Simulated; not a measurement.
With r²SCAN in a plane-wave PAW code, Ni in the fcc (Cu type) structure (Fm-3m) relaxes to a = 3.480 Å. Ni has 12 nearest neighbours from 2.46 Å (cuboctahedral).

Electronic character: metallic (no gap). The magnetic state found is ferromagnetic. The net moment is 0.75 μB per atom.

The bulk modulus is 216 GPa. The relaxed-ion elastic constants in GPa are C11 = 308, C12 = 173, C44 = 146. The elastic constants imply a Debye temperature near 515 K.

Measured, for comparison: a (Å) 3.508 [static lattice; 0 K; as given in Daniel Mejia-Rodriguez, S. B. Trickey, Physical review. B. (2018), arXiv:1807.09216] against 3.480; B₀ (GPa) 192 [static lattice; 0 K; as given in Daniel Mejia-Rodriguez, S. B. Trickey, Physical review. B. (2018), arXiv:1807.09216] against 216; C11 (GPa) 261 [0 K or low temperature; 0 K; as given in Changle Li, Song Lu, Levente Vitos, Scripta Materialia (2021), arXiv:2102.01972] against 308. The calculation is for a static lattice.

Symmetry was held in the r²SCAN relaxation. The final state is ferromagnetic, chosen from 3 collinear starts compared on coarse meshes (ties went to the first, and starts can fall back to one state), not a proven ground state. Textbook magnetic order: ferromagnetic. Other orbital occupations within this spin state were not tried. For itinerant 3d metals, meta-GGAs of the SCAN family and hybrids are commonly reported to give too large moments. As this level gives no gap, shear constants depend on the k-mesh and smearing (Fermi–Dirac, 0.1 eV here).

Potentials: the earlier of the program's two PAW sets. The files were generated under PBE; for other functionals the program regenerates the frozen cores, and for LDA and PBEsol the local potential too.
